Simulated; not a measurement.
# Enthalpy of formation of some tetrahedrally bonded semiconductors and semimetals

Method: Hartree–Fock (PAW; the unnamed code). References are measured values at room or unstated temperature, uncorrected unless marked, so that the deviations hold thermal and zero-point effects besides the level's error.

Values in eV/atom.

```json
[
 {"solid": "zinc-blende InAs", "reference": "-0.31", "Hartree–Fock": "-0.827", "deviation (eV/atom)": "-0.517"},
 {"solid": "zinc-blende GaAs", "reference": "-0.37", "Hartree–Fock": "-0.790", "deviation (eV/atom)": "-0.420"},
 {"solid": "zinc-blende ZnSe", "reference": "-0.85", "Hartree–Fock": "-1.380", "deviation (eV/atom)": "-0.530"},
 {"solid": "zinc-blende InSb", "reference": "-0.16", "Hartree–Fock": "-0.701", "deviation (eV/atom)": "-0.541"},
 {"solid": "zinc-blende GaSb", "reference": "-0.22", "Hartree–Fock": "-0.557", "deviation (eV/atom)": "-0.337"},
 {"solid": "wurtzite CdSe", "reference": "-0.75", "Hartree–Fock": "-1.227", "deviation (eV/atom)": "-0.477"}
]
```

Over these 6 solids the mean deviation is -0.470 eV/atom, the mean absolute deviation 0.470 eV/atom (median 0.497 eV/atom), and the worst case zinc-blende InSb at -0.541 eV/atom; the value is too low in 6 of 6 cases.

Spin–orbit coupling is left out, also for the solids with elements from indium on (zinc-blende InAs, zinc-blende InSb, zinc-blende GaSb); its size isn't shown.

Formation is from the elements' reference phases, gases as molecules. These are relaxed at Hartree–Fock too, which lacks dispersion: the layers of arsenic and antimony and the chains of selenium drift far apart, and the semimetals arsenic and antimony become insulators with gaps of 7.5 and 6.6 eV. Each deviation thus holds the level's miss for the elements as well as for the compound.

Differences are worked out from the printed values.

Each level is taken at its own relaxed cell. Caveats: the cell is over a tenth larger than the published one: the level's own overestimate first of all, though another phase or state, or a fault of the published cell, is possible (zinc-blende ZnSe, wurtzite CdSe). The unnamed code's density-functional and Hartree–Fock values are scalar-relativistic unless marked +SOC, with PAW data made under PBE.

The unnamed code's runs of these crystals have no spin polarisation.

Not in this set, of the tetrahedrally bonded semiconductors and semimetals with a reference value in our tables and a result at some level: 10 for no value at Hartree–Fock (not run, a failed fit, an unstable or unbound cell, or a value held back for tests); 4 for sources at odds; 3 for a reference of another kind, counted apart; 2 for a run that failed a test (Hartree–Fock). These can be a level's best or worst cases. At least 3 more with a reference value are held back for tests. Solids without a released value at any level aren't counted. Sums of energies from LAMMPS, tight-binding programs and other DFT programs aren't taken. Layered and molecular crystals are counted apart. The metals Ce to Yb are counted apart.

References as tabulated in Zhang et al. (2018), doi:10.1038/s41524-018-0065-z.
